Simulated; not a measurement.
According to DFT-LDA with PAW potentials, Os in the hcp (Mg type) structure (P6_3/mmc) relaxes to a = 2.716 Å, c = 4.290 Å. Os has 12 nearest neighbours from 2.66 Å (anticuboctahedral).

Electronic character: metallic (no gap).

Measured, for comparison: V (Å³/atom) 13.85 [static lattice; 0 K; as given in K. Lejaeghere, V. Van Speybroeck, G. Van Oost et al., Critical reviews in solid state and materials sciences (2013), arXiv:1204.2733] against 13.70. The calculation is for a static lattice.

The LDA relaxation kept the symmetry of its start. The run is not spin-polarised. Axis ratios of metals converge slowly with the k-mesh, so a and c are less sure than the volume. Scalar-relativistic: spin–orbit coupling is off unless named, which matters more the heavier the elements.

Potentials: the earlier of the program's two PAW sets. The files were generated under PBE; for other functionals the program regenerates the frozen cores, and for LDA and PBEsol the local potential too.
